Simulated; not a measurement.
# CHAlN (quartet): correlated methods under varied settings, part 2 of 2

Gaussian basis; the settings change from run to run. The steps go on from the part before.

## 8. MRCISD+Q(relaxed)(7,8)/STO-3G

in.yaml reads:

```yaml
crystal:
  periodic: [false, false, false]
  atoms:
    - {symbol: Al, position_ang: [-0.000010, -0.130819, 2.269156]}
    - {symbol: C, position_ang: [0.000100, -0.117705, 0.267760]}
    - {symbol: N, position_ang: [-0.000031, -0.260415, -0.931731]}
    - {symbol: H, position_ang: [-0.000059, 0.508939, -1.605185]}
basis:
  gaussian: {orbitals: STO-3G}
magnetization: {spin_polarized: false, initial_magnetization: 3}
hamiltonian: {pseudopotentials: {relativity: scalar}}
correlation: {method: fic_mrcisd_q_relaxed, electrons: valence, active_space: {window: {electrons: 7, orbitals: 8}, states: [{multiplicity: 4, weights: [0.5, 1]}, {multiplicity: 6, weights: [1]}]}}
```

Started as:

```sh
> dft run in.yaml --threads 1 --pin off --events-out ev --progress --plain --max-ram 2393MiB
```

Standard output:

```text
Functional definition: HF
  name "HF"
  cite "Fock, Z. Phys. 61, 126 (1930) doi:10.1007/BF01340294"
  parent pbe
  exchange = exact_x
  correlation = 0
339 factors; integrals over basis functions are off by at most 4.0e-8 eV
mean field evaluation 1: about -8997.5278 eV, gradient 2.2e1 eV
mean field evaluation 2: about -8997.6177 eV, gradient 2.2e1 eV
mean field evaluation 4: about -9001.2179 eV, gradient 4.8e0 eV
mean field evaluation 8: about -9002.7293 eV, gradient 2.2e0 eV
mean field evaluation 16: about -9002.8540 eV, gradient 1.1e-4 eV
mean field evaluation 32: about -8996.4186 eV, gradient 4.8e0 eV
mean field evaluation 64: about -9002.6465 eV, gradient 2.2e0 eV
mean field -9002.85396414 eV, -330.8487808286 hartree, gradient 1.3e-6 eV, S^2 3.750000; 6 other end points of the search recorded, 0 dependent functions left out
reference -9002.85396414 eV, -330.8487808286 hartree; 15, 12 occupied and 5, 8 virtual orbitals, 339 factors
state -9004.64832289 eV, -330.9147222963 hartree
state -9003.62059821 eV, -330.8769541111 hartree
contracted CI cycle   1: correlation 0.00000000 eV, 0.0000000000 hartree, residual 1.10e1 eV
contracted CI cycle   2: correlation -2.10478583 eV, -0.0773494527 hartree, residual 2.48e0 eV
contracted CI cycle   3: correlation -2.28595241 eV, -0.0840072015 hartree, residual 1.14e0 eV
contracted CI cycle   4: correlation -2.32399956 eV, -0.0854054085 hartree, residual 7.03e-1 eV
contracted CI cycle   5: correlation -2.33705585 eV, -0.0858852185 hartree, residual 3.85e-1 eV
contracted CI cycle   6: correlation -2.34071278 eV, -0.0860196079 hartree, residual 1.78e-1 eV
contracted CI cycle   7: correlation -2.34149285 eV, -0.0860482750 hartree, residual 7.53e-2 eV
contracted CI cycle   8: correlation -2.34164618 eV, -0.0860539100 hartree, residual 4.16e-2 eV
contracted CI cycle   9: correlation -2.34169520 eV, -0.0860557113 hartree, residual 2.20e-2 eV
contracted CI cycle  10: correlation -2.34170919 eV, -0.0860562254 hartree, residual 1.10e-2 eV
contracted CI cycle  11: correlation -2.34171235 eV, -0.0860563414 hartree, residual 5.13e-3 eV
contracted CI cycle  12: correlation -2.34171306 eV, -0.0860563678 hartree, residual 2.78e-3 eV
contracted CI cycle  13: correlation -2.34171327 eV, -0.0860563754 hartree, residual 1.61e-3 eV
state -9004.64832289 eV, -330.9147222963 hartree; corrected -9007.16514416 eV, -331.0072137720 hartree
contracted CI cycle   1: correlation 0.00000000 eV, 0.0000000000 hartree, residual 1.08e1 eV
contracted CI cycle   2: correlation -1.97444174 eV, -0.0725593955 hartree, residual 2.39e0 eV
contracted CI cycle   3: correlation -2.11891660 eV, -0.0778687489 hartree, residual 1.02e0 eV
contracted CI cycle   4: correlation -2.14963046 eV, -0.0789974623 hartree, residual 5.08e-1 eV
contracted CI cycle   5: correlation -2.15679928 eV, -0.0792609115 hartree, residual 2.37e-1 eV
contracted CI cycle   6: correlation -2.15817461 eV, -0.0793114541 hartree, residual 9.31e-2 eV
contracted CI cycle   7: correlation -2.15834605 eV, -0.0793177544 hartree, residual 3.53e-2 eV
contracted CI cycle   8: correlation -2.15836827 eV, -0.0793185708 hartree, residual 1.53e-2 eV
contracted CI cycle   9: correlation -2.15837265 eV, -0.0793187319 hartree, residual 6.32e-3 eV
contracted CI cycle  10: correlation -2.15837342 eV, -0.0793187600 hartree, residual 2.68e-3 eV
contracted CI cycle  11: correlation -2.15837357 eV, -0.0793187655 hartree, residual 8.50e-4 eV
state -9003.62059821 eV, -330.8769541111 hartree; corrected -9005.90451590 eV, -330.9608865381 hartree
state -8998.16682364 eV, -330.6765315921 hartree
contracted CI cycle   1: correlation 0.00000000 eV, 0.0000000000 hartree, residual 9.02e0 eV
contracted CI cycle   2: correlation -1.45223152 eV, -0.0533685240 hartree, residual 1.62e0 eV
contracted CI cycle   3: correlation -1.51866722 eV, -0.0558099909 hartree, residual 6.55e-1 eV
contracted CI cycle   4: correlation -1.52997573 eV, -0.0562255710 hartree, residual 3.36e-1 eV
contracted CI cycle   5: correlation -1.53320552 eV, -0.0563442637 hartree, residual 1.86e-1 eV
contracted CI cycle   6: correlation -1.53422972 eV, -0.0563819024 hartree, residual 8.38e-2 eV
contracted CI cycle   7: correlation -1.53441532 eV, -0.0563887231 hartree, residual 3.82e-2 eV
contracted CI cycle   8: correlation -1.53446520 eV, -0.0563905561 hartree, residual 2.00e-2 eV
contracted CI cycle   9: correlation -1.53449236 eV, -0.0563915541 hartree, residual 2.03e-2 eV
contracted CI cycle  10: correlation -1.53451086 eV, -0.0563922339 hartree, residual 1.44e-2 eV
contracted CI cycle  11: correlation -1.53451685 eV, -0.0563924543 hartree, residual 6.05e-3 eV
contracted CI cycle  12: correlation -1.53451785 eV, -0.0563924907 hartree, residual 3.25e-3 eV
contracted CI cycle  13: correlation -1.53451812 eV, -0.0563925006 hartree, residual 1.44e-3 eV
state -8998.16682364 eV, -330.6765315921 hartree; corrected -8999.75923861 eV, -330.7350517631 hartree
state -9004.58233631 eV, -330.9122973343 hartree
state -9003.72702044 eV, -330.8808650557 hartree
contracted CI cycle   1: correlation -0.00000000 eV, -0.0000000000 hartree, residual 9.86e0 eV
contracted CI cycle   2: correlation -2.03268888 eV, -0.0746999385 hartree, residual 2.88e0 eV
contracted CI cycle   3: correlation -2.27004700 eV, -0.0834226885 hartree, residual 1.44e0 eV
contracted CI cycle   4: correlation -2.32179468 eV, -0.0853243808 hartree, residual 7.25e-1 eV
contracted CI cycle   5: correlation -2.33733444 eV, -0.0858954565 hartree, residual 3.73e-1 eV
contracted CI cycle   6: correlation -2.34085821 eV, -0.0860249527 hartree, residual 1.70e-1 eV
contracted CI cycle   7: correlation -2.34156304 eV, -0.0860508546 hartree, residual 8.39e-2 eV
contracted CI cycle   8: correlation -2.34173110 eV, -0.0860570307 hartree, residual 3.82e-2 eV
contracted CI cycle   9: correlation -2.34176988 eV, -0.0860584557 hartree, residual 1.98e-2 eV
contracted CI cycle  10: correlation -2.34178046 eV, -0.0860588446 hartree, residual 1.05e-2 eV
contracted CI cycle  11: correlation -2.34178346 eV, -0.0860589549 hartree, residual 5.59e-3 eV
contracted CI cycle  12: correlation -2.34178428 eV, -0.0860589852 hartree, residual 2.88e-3 eV
contracted CI cycle  13: correlation -2.34178449 eV, -0.0860589927 hartree, residual 1.41e-3 eV
state -9004.58233631 eV, -330.9122973343 hartree; corrected -9007.10894138 eV, -331.0051483578 hartree
contracted CI cycle   1: correlation 0.00000000 eV, 0.0000000000 hartree, residual 9.44e0 eV
contracted CI cycle   2: correlation -1.81890615 eV, -0.0668435681 hartree, residual 2.82e0 eV
contracted CI cycle   3: correlation -2.00223440 eV, -0.0735807569 hartree, residual 1.23e0 eV
contracted CI cycle   4: correlation -2.03570781 eV, -0.0748108822 hartree, residual 6.14e-1 eV
contracted CI cycle   5: correlation -2.04477910 eV, -0.0751442460 hartree, residual 3.01e-1 eV
contracted CI cycle   6: correlation -2.04675660 eV, -0.0752169177 hartree, residual 1.40e-1 eV
contracted CI cycle   7: correlation -2.04721341 eV, -0.0752337052 hartree, residual 6.35e-2 eV
contracted CI cycle   8: correlation -2.04731307 eV, -0.0752373677 hartree, residual 2.74e-2 eV
contracted CI cycle   9: correlation -2.04733081 eV, -0.0752380196 hartree, residual 1.29e-2 eV
contracted CI cycle  10: correlation -2.04733483 eV, -0.0752381671 hartree, residual 5.69e-3 eV
contracted CI cycle  11: correlation -2.04733562 eV, -0.0752381963 hartree, residual 2.72e-3 eV
contracted CI cycle  12: correlation -2.04733580 eV, -0.0752382027 hartree, residual 1.41e-3 eV
state -9003.72702044 eV, -330.8808650557 hartree; corrected -9005.90704759 eV, -330.9609795759 hartree
state -8997.67342947 eV, -330.6583996908 hartree
contracted CI cycle   1: correlation 0.00000000 eV, 0.0000000000 hartree, residual 8.97e0 eV
contracted CI cycle   2: correlation -1.75163024 eV, -0.0643712240 hartree, residual 2.55e0 eV
contracted CI cycle   3: correlation -1.92290316 eV, -0.0706653877 hartree, residual 1.14e0 eV
contracted CI cycle   4: correlation -1.95191838 eV, -0.0717316775 hartree, residual 5.32e-1 eV
contracted CI cycle   5: correlation -1.95882731 eV, -0.0719855759 hartree, residual 2.49e-1 eV
contracted CI cycle   6: correlation -1.96031284 eV, -0.0720401682 hartree, residual 1.03e-1 eV
contracted CI cycle   7: correlation -1.96061474 eV, -0.0720512628 hartree, residual 5.09e-2 eV
contracted CI cycle   8: correlation -1.96068405 eV, -0.0720538099 hartree, residual 2.77e-2 eV
contracted CI cycle   9: correlation -1.96070893 eV, -0.0720547242 hartree, residual 1.82e-2 eV
contracted CI cycle  10: correlation -1.96072154 eV, -0.0720551877 hartree, residual 1.27e-2 eV
contracted CI cycle  11: correlation -1.96072762 eV, -0.0720554109 hartree, residual 8.96e-3 eV
contracted CI cycle  12: correlation -1.96072999 eV, -0.0720554981 hartree, residual 5.58e-3 eV
contracted CI cycle  13: correlation -1.96073072 eV, -0.0720555251 hartree, residual 2.62e-3 eV
contracted CI cycle  14: correlation -1.96073089 eV, -0.0720555311 hartree, residual 1.26e-3 eV
state -8997.67342947 eV, -330.6583996908 hartree; corrected -8999.76542953 eV, -330.7352792751 hartree
state -9004.64832289 eV, -330.9147222963 hartree; corrected -9007.16514416 eV, -331.0072137720 hartree
state -9003.62059821 eV, -330.8769541111 hartree; corrected -9005.90451590 eV, -330.9608865381 hartree
state -8998.16682364 eV, -330.6765315921 hartree; corrected -8999.75923861 eV, -330.7350517631 hartree
state -9004.52487140 eV, -330.9101855378 hartree
state -9003.68715098 eV, -330.8793998803 hartree
contracted CI cycle   1: correlation -0.00000000 eV, -0.0000000000 hartree, residual 1.06e1 eV
contracted CI cycle   2: correlation -2.14248766 eV, -0.0787349692 hartree, residual 2.33e0 eV
contracted CI cycle   3: correlation -2.32851926 eV, -0.0855715046 hartree, residual 1.36e0 eV
contracted CI cycle   4: correlation -2.38352495 eV, -0.0875929264 hartree, residual 6.84e-1 eV
contracted CI cycle   5: correlation -2.39705772 eV, -0.0880902465 hartree, residual 3.41e-1 eV
contracted CI cycle   6: correlation -2.39986533 eV, -0.0881934243 hartree, residual 1.64e-1 eV
contracted CI cycle   7: correlation -2.40054904 eV, -0.0882185501 hartree, residual 7.08e-2 eV
contracted CI cycle   8: correlation -2.40068325 eV, -0.0882234820 hartree, residual 3.65e-2 eV
contracted CI cycle   9: correlation -2.40072131 eV, -0.0882248808 hartree, residual 2.05e-2 eV
contracted CI cycle  10: correlation -2.40073255 eV, -0.0882252940 hartree, residual 1.06e-2 eV
contracted CI cycle  11: correlation -2.40073552 eV, -0.0882254029 hartree, residual 5.19e-3 eV
contracted CI cycle  12: correlation -2.40073629 eV, -0.0882254315 hartree, residual 2.75e-3 eV
contracted CI cycle  13: correlation -2.40073653 eV, -0.0882254400 hartree, residual 1.44e-3 eV
state -9004.52487140 eV, -330.9101855378 hartree; corrected -9007.11791116 eV, -331.0054779913 hartree
contracted CI cycle   1: correlation 0.00000000 eV, 0.0000000000 hartree, residual 1.02e1 eV
contracted CI cycle   2: correlation -1.92310546 eV, -0.0706728220 hartree, residual 2.15e0 eV
contracted CI cycle   3: correlation -2.04492301 eV, -0.0751495347 hartree, residual 1.12e0 eV
contracted CI cycle   4: correlation -2.07732474 eV, -0.0763402762 hartree, residual 5.24e-1 eV
contracted CI cycle   5: correlation -2.08404003 eV, -0.0765870586 hartree, residual 2.55e-1 eV
contracted CI cycle   6: correlation -2.08550101 eV, -0.0766407484 hartree, residual 1.07e-1 eV
contracted CI cycle   7: correlation -2.08578426 eV, -0.0766511577 hartree, residual 3.98e-2 eV
contracted CI cycle   8: correlation -2.08581933 eV, -0.0766524466 hartree, residual 1.80e-2 eV
contracted CI cycle   9: correlation -2.08582661 eV, -0.0766527140 hartree, residual 6.82e-3 eV
contracted CI cycle  10: correlation -2.08582769 eV, -0.0766527539 hartree, residual 2.99e-3 eV
contracted CI cycle  11: correlation -2.08582792 eV, -0.0766527622 hartree, residual 1.29e-3 eV
state -9003.68715098 eV, -330.8793998803 hartree; corrected -9005.89832458 eV, -330.9606590110 hartree
state -8997.83146763 eV, -330.6642074862 hartree
contracted CI cycle   1: correlation -0.00000000 eV, -0.0000000000 hartree, residual 8.88e0 eV
contracted CI cycle   2: correlation -1.67539842 eV, -0.0615697565 hartree, residual 1.82e0 eV
contracted CI cycle   3: correlation -1.78337261 eV, -0.0655377345 hartree, residual 1.00e0 eV
contracted CI cycle   4: correlation -1.80996680 eV, -0.0665150530 hartree, residual 4.41e-1 eV
contracted CI cycle   5: correlation -1.81486432 eV, -0.0666950335 hartree, residual 1.79e-1 eV
contracted CI cycle   6: correlation -1.81578343 eV, -0.0667288103 hartree, residual 7.89e-2 eV
contracted CI cycle   7: correlation -1.81596134 eV, -0.0667353483 hartree, residual 3.52e-2 eV
contracted CI cycle   8: correlation -1.81600606 eV, -0.0667369918 hartree, residual 2.02e-2 eV
contracted CI cycle   9: correlation -1.81602708 eV, -0.0667377643 hartree, residual 1.63e-2 eV
contracted CI cycle  10: correlation -1.81603891 eV, -0.0667381991 hartree, residual 1.11e-2 eV
contracted CI cycle  11: correlation -1.81604292 eV, -0.0667383464 hartree, residual 5.75e-3 eV
contracted CI cycle  12: correlation -1.81604391 eV, -0.0667383826 hartree, residual 3.24e-3 eV
contracted CI cycle  13: correlation -1.81604418 eV, -0.0667383926 hartree, residual 1.47e-3 eV
state -8997.83146763 eV, -330.6642074862 hartree; corrected -8999.76075872 eV, -330.7351076260 hartree
state -9004.64832289 eV, -330.9147222963 hartree; corrected -9007.16514416 eV, -331.0072137720 hartree
state -9003.62059821 eV, -330.8769541111 hartree; corrected -9005.90451590 eV, -330.9608865381 hartree
state -8998.16682364 eV, -330.6765315921 hartree; corrected -8999.75923861 eV, -330.7350517631 hartree
2 active orbitals were swapped for others, from the solution at -9001.47652650 eV, -330.7981609291 hartree to that at -9001.64446116 eV, -330.8043324137 hartree; typed "places" are swapped only where nearly empty or full, and so, without "given_window_search", are "orbital_numbers", "shells" and a window whose orbitals a file names under [Active]
Total energy: -9003.69853064 eV, -330.8798180749 hartree
Relativity: scalar
```

Wall time 36 s (1 thread of Arm Neoverse V1, shared host); peak memory 0.26 GiB.

From the report: 1,568 determinants; active occupations (of the averaged states) 1.96, 1.54, 1.00, 1.00, 0.80, 0.54, 0.13, 0.03.

## 9. CCSD on UHF/cc-pVDZ

in.yaml reads:

```yaml
crystal:
  periodic: [false, false, false]
  atoms:
    - {symbol: Al, position_ang: [-0.000010, -0.130819, 2.269156]}
    - {symbol: C, position_ang: [0.000100, -0.117705, 0.267760]}
    - {symbol: N, position_ang: [-0.000031, -0.260415, -0.931731]}
    - {symbol: H, position_ang: [-0.000059, 0.508939, -1.605185]}
basis:
  gaussian: {orbitals: cc-pVDZ, fitting: {mean_field: def2-universal-jkfit}}
magnetization: {spin_polarized: true, initial_magnetization: 3}
correlation: {method: ccsd, electrons: outside_noble_gas}
```

The command is unchanged.

Standard output, cut to the lines that bear on the results:

```text
Functional definition: HF
  name "HF"
  cite "Fock, Z. Phys. 61, 126 (1930) doi:10.1007/BF01340294"
  parent pbe
[...]
298 factors; integrals over basis functions are off by at most 2.0e-1 eV
[...]
mean field -9107.69952856 eV, -334.7017842542 hartree, gradient 2.4e-6 eV, S^2 3.770495; 10 other end points of the search recorded, 0 dependent functions left out
determinant -9107.69952856 eV, -334.7017842542 hartree, with singles and doubles -9116.52265288 eV, -335.0260280922 hartree
determinant -9106.51230718 eV, -334.6581546731 hartree, with singles and doubles -9114.89915594 eV, -334.9663656804 hartree
determinant -9104.96604941 eV, -334.6013307481 hartree, with singles and doubles -9113.04011969 eV, -334.8980473580 hartree
determinant -9104.90952854 eV, -334.5992536444 hartree, with singles and doubles -9113.33591903 eV, -334.9089177836 hartree
determinant -9104.70839895 eV, -334.5918622685 hartree, with singles and doubles -9113.85895206 eV, -334.9281388926 hartree
7 core orbitals not correlated: weight in the atoms' cores, before any rotation towards them, 1.000 or more for the frozen orbitals, at most 0.000 for the correlated occupied ones
reference -9107.69952856 eV, -334.7017842542 hartree; 8, 5 occupied and 36, 39 virtual orbitals, 298 factors
second order -8.29660049 eV of doubles, -0.00000000 eV of singles
cycle   1  -8.82345851 eV  change   -3.3e-4 eV  update   2.1e-3
[...]
cycle   9  -8.82431078 eV  change    3.3e-6 eV  update   7.4e-6
Total energy: -9116.52383934 eV, -335.0260716939 hartree
```

Wall time 5.5 s (1 thread of Arm Neoverse V1, shared host).

From the report: ⟨S²⟩ of the determinant 3.770 (pure quartet: 3.75); correlation -8.8243 eV; T1 0.030; largest double amplitude 0.08.

## 10. CCSD(T) on UHF/cc-pVDZ

in.yaml: that of step 9 with these lines changed.

```diff
@@ -8,4 +8,5 @@
 basis:
-  gaussian: {orbitals: cc-pVDZ, fitting: {mean_field: def2-universal-jkfit}}
+  gaussian: {orbitals: cc-pVDZ}
 magnetization: {spin_polarized: true, initial_magnetization: 3}
-correlation: {method: ccsd, electrons: outside_noble_gas}
+correlation: {method: ccsd_t, electrons: all}
+output: {forces: true}
```

Same command.

Standard output, cut to the lines that bear on the results:

```text
Functional definition: HF
  name "HF"
  cite "Fock, Z. Phys. 61, 126 (1930) doi:10.1007/BF01340294"
  parent pbe
[...]
496 factors; integrals over basis functions are off by at most 1.5e-3 eV
[...]
mean field -9107.70108630 eV, -334.7018414999 hartree, gradient 3.1e-6 eV, S^2 3.770513; 10 other end points of the search recorded, 0 dependent functions left out
determinant -9107.70108630 eV, -334.7018414999 hartree, with singles and doubles -9116.76544962 eV, -335.0349507080 hartree
determinant -9106.51379872 eV, -334.6582094863 hartree, with singles and doubles -9115.14636757 eV, -334.9754505401 hartree
determinant -9104.96874277 eV, -334.6014297272 hartree, with singles and doubles -9113.29057369 eV, -334.9072513727 hartree
determinant -9104.91107809 eV, -334.5993105895 hartree, with singles and doubles -9113.58338113 eV, -334.9180118480 hartree
determinant -9104.71003644 eV, -334.5919224450 hartree, with singles and doubles -9114.10382355 eV, -334.9371377540 hartree
reference -9107.70108630 eV, -334.7018414999 hartree; 15, 12 occupied and 36, 39 virtual orbitals, 496 factors
second order -8.55325550 eV of doubles, -0.00000000 eV of singles
cycle   1  -9.06475864 eV  change   -4.0e-4 eV  update   2.1e-3
[...]
cycle  13  -9.06564305 eV  change    6.8e-8 eV  update   2.0e-7
perturbative correction -0.42075595 eV, -0.0154624961 hartree
[...]
Total energy: -9117.18748530 eV, -335.0504602330 hartree
Atom 0 at    -0.000010    -0.130819     2.269156 Å, force     0.000237     0.036154    -1.384919 eV/Å
Atom 1 at     0.000100    -0.117705     0.267760 Å, force    -0.000322    -0.094135     2.976820 eV/Å
Atom 2 at    -0.000031    -0.260415    -0.931731 Å, force     0.000077     0.132002    -1.341453 eV/Å
Atom 3 at    -0.000059     0.508939    -1.605185 Å, force     0.000007    -0.074020    -0.250448 eV/Å
Dipole moment:    -0.000030     0.231220    -0.215595 e Å
```

Run time: 42 s. Hardware: 1 thread of Arm Neoverse V1, shared host; peak memory 0.3 GiB.

From the report: ⟨S²⟩ of the determinant 3.771 (pure quartet: 3.75); correlation -9.4864 eV; T1 0.021; largest double amplitude 0.08.

## 11. All runs side by side

Where basis and cores are those of an earlier UCCSDT(Q)/cc-pVDZ run (-9117.0169 eV), and the records show the same count of frozen orbitals and kind of state, the miss against it is given; a blank cell means that this couldn't be shown. † marks a result that the program doubts.

| level | correlated | functions | energy (eV) | from UCCSDT(Q) (meV) | time |
| --- | --- | --- | --- | --- | --- |
| BCCD on UHF/STO-3G † | all | 20 | -8997.0317 |  | 2 s |
| CISDT/STO-3G | valence | 20 | -8996.8864 |  | 2.7 s |
| CCSD on ROHF/cc-pVDZ (beside a point charge) | outside noble gas | 51 | -9116.5276 |  | 1.4 s |
| CCSD(T) on UHF/cc-pVDZ | all | 51 | -9117.1875 |  | 18 s |
| MP2 on ROHF/cc-pVDZ | outside noble gas | 51 | -9116.0268 | 990.0 | 3.8 s |
| CCSD on UHF/def2-SVP | all | 51 | -9112.4225 |  | 17 s |
| MRCISD+Q(relaxed)(7,8)/STO-3G (mean of several states, relativity set) | valence | 20 | -9003.6985 |  | 36 s |
| CCSD on UHF/cc-pVDZ | outside noble gas | 51 | -9116.5238 | 493.0 | 5.5 s |
| CCSD(T) on UHF/cc-pVDZ | all | 51 | -9117.1875 |  | 42 s |

## 12. What came out

This closing draws on all 2 parts.

| quantity | value |
| --- | --- |
| runs | 9 |
| quickest | CCSD on ROHF/cc-pVDZ (beside a point charge), 1.4 s |
| slowest | CCSD(T) on UHF/cc-pVDZ, 42 s |

What this shows: Total energies in different bases, with other cores or another treatment of relativity can't be set against each other. CCSD(T) on UHF/cc-pVDZ took 29 times as long as CCSD on ROHF/cc-pVDZ (beside a point charge); the jobs differ in more than the method. Among the correlated runs with a miss given, it spans +493 to +990 meV.
